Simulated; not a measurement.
GaP (zinc blende, F-43m), LDA in a plane-wave PAW code, all energies at zero smearing, with the estimated change up to a 700 eV cutoff added, with one set of potentials and settings (totals compare only within such a set). Cell of 2 atoms (1 P, 1 Ga): -4433.770 eV.

| element | reference phase | E (eV/atom) |
|---|---|---|
| P | Cmce, 4 atoms in the cell | -725.9596 |
| Ga | Cmce, 4 atoms in the cell | -3706.9815 |

Formation energy per atom, worked out: (-4433.770 − 1×(-725.9596) − 1×(-3706.9815))/2 = -0.414 eV/atom (-40 kJ per mol of atoms), at 0 K, without zero-point energy or fitted corrections.

Measured, for comparison: ΔH_f (eV/atom) -0.53 [room temperature; 298 K; sources disagree; as given in Amanda Wang, Ryan Kingsbury, Matthew McDermott et al., Scientific Reports (2021), doi:10.1038/s41598-021-94550-5] against -0.41. The calculation is for a static lattice.

Symmetry was held in the LDA relaxation; phonons on a q-mesh show no instability. The references are the lowest solids computed at this level, not always the standard phases. Scalar-relativistic: spin–orbit coupling is off unless named, which matters more the heavier the elements.

Potentials: the later of the program's two PAW sets.
